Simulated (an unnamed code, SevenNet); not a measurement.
## C axis length of 1T (CdI2-type) ZrSe2: levels of theory against measurement

Reference value: 6.122 Å (measured, temperature not stated, zero-point anharmonic expansion removed (computed with revB86b-DF2); no thermal correction; as tabulated in Björkman (2014), arXiv:1406.2436).

Put these levels in order of the c axis length that they give for 1T (CdI2-type) ZrSe2, smallest first: HSE06-D3(BJ) (unnamed code), PBE (unnamed code), SevenNet-l3i5.

HSE06-D3(BJ) (5.941 Å), SevenNet-l3i5 (6.757 Å), PBE (6.875 Å)

Differences against the reference: SevenNet-l3i5 +10.4 %, PBE +12.3 %, HSE06-D3(BJ) -2.96 %.

The reference isn't fully brought to a static lattice (thermal expansion is left in), while the calculations are for one, so the differences are not the levels' errors alone. PBE: for a layered or molecular solid the relaxed cell lies over 5 % above the published volume, where the minimum can be shallow. PBE: the cell comes from a level without a dispersion term, which matters for the spacing of layers, chains or molecules. Cutoffs and k meshes differ between the levels. The unnamed code's density-functional and Hartree–Fock values are scalar-relativistic unless marked +SOC, with PAW data made under PBE.

Machine-learned potentials (SevenNet-l3i5) are trained on DFT data: a solid inside that data is no test of them.

Differences are worked out from the printed values.
